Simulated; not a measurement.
**Al2H (quartet): inputs that go wrong at angle Al2–Al1–H3 = 85.6°**

2 inputs are run for Al2H (quartet) as typed; the log has to tell whether the result can be used and what must change.

Program: an electronic-structure code, Gaussian basis. Level of theory: the settings change from run to run. These are calculated values, not measurements.

14 further runs of the same task are left out: 1 for a mislabelled method, 11 that didn't finish, 2 set aside as unsound or not needed.

**1. What is computed**

The geometry derives from a PBE0/def2-TZVP stationary point (not a proven minimum). One angle is set to the value named; bond lengths are kept.

3 atoms, charge 0, spin multiplicity 4.

Atoms are counted from 1 here; the program's logs count them from 0.

Bond lengths: Al1–Al2 2.360 Å, Al1–H3 1.583 Å. Angles: Al2–Al1–H3 85.6°.

**2. Input 1**

Input file in.yaml:

```yaml
crystal:
  periodic: [false, false, false]
  atoms:
    - {symbol: Al, position_ang: [-0.871376, 0.000000, 0.767455]}
    - {symbol: Al, position_ang: [0.860532, 0.000000, -0.836310]}
    - {symbol: H, position_ang: [0.290299, 0.000000, 1.843178]}
basis:
  gaussian: {orbitals: 6-31G}
magnetization: {spin_polarized: false, initial_magnetization: 4}
correlation: {method: fic_nevpt4_sd, electrons: all, active_space: {window: {electrons: 5, orbitals: 4}}}
scf: {lower_state_search: off}
```

Started as:

```
> dft run in.yaml --threads 1 --pin off --events-out ev --progress --plain --max-ram 2393MiB
```

The program printed:

```text
Error: a molecule whose nuclei and cores have a total charge of 27 cannot have a net charge of 0 together with 4 unpaired electrons
```

It took 0.03 s on 1 thread of Arm Neoverse V1, shared host.

**Diagnosis.** The run was refused. The number of unpaired electrons doesn't fit the electron count. Cure: make charge and initial_magnetization agree.

**3. Input 2**

Input file in.yaml:

```yaml
crystal:
  periodic: [false, false, false]
  atoms:
    - {symbol: Al, position_ang: [-0.871376, 0.000000, 0.767455]}
    - {symbol: Al, position_ang: [0.860532, 0.000000, -0.836310]}
    - {symbol: H, position_ang: [0.290299, 0.000000, 1.843178]}
basis:
  gaussian: {orbitals: def2-mTZVP, point_charges: [{charge: -0.50, position_ang: [4.102, -0.894, -0.333]}]}
magnetization: {spin_polarized: false, initial_magnetization: 3}
correlation: {method: mp2, frozen_orbitals: {Al: 9}}
output: {forces: true}
```

Launched as before.

The program printed:

```text
Functional definition: HF
  name "HF"
  cite "Fock, Z. Phys. 61, 126 (1930) doi:10.1007/BF01340294"
  parent pbe
  exchange = exact_x
  correlation = 0
Error: "frozen_orbitals" has no count for H
```

Run time: 0.03 s. Hardware: 1 thread of Arm Neoverse V1, shared host.

**Diagnosis.** The run was refused. The frozen-orbital counts are incomplete or too large. Cure: leave frozen_orbitals out, or give each element a count that its core has.

**4. How the runs ended**

| input | level | ended | cause | time |
| --- | --- | --- | --- | --- |
| 1 | NEVPT4(SD)(5,4)/6-31G | refused | the number of unpaired electrons doesn't fit the electron count | 0.03 s |
| 2 | MP2 on ROHF/def2-mTZVP | refused | the frozen-orbital counts are incomplete or too large | 0.03 s |

2 refused.
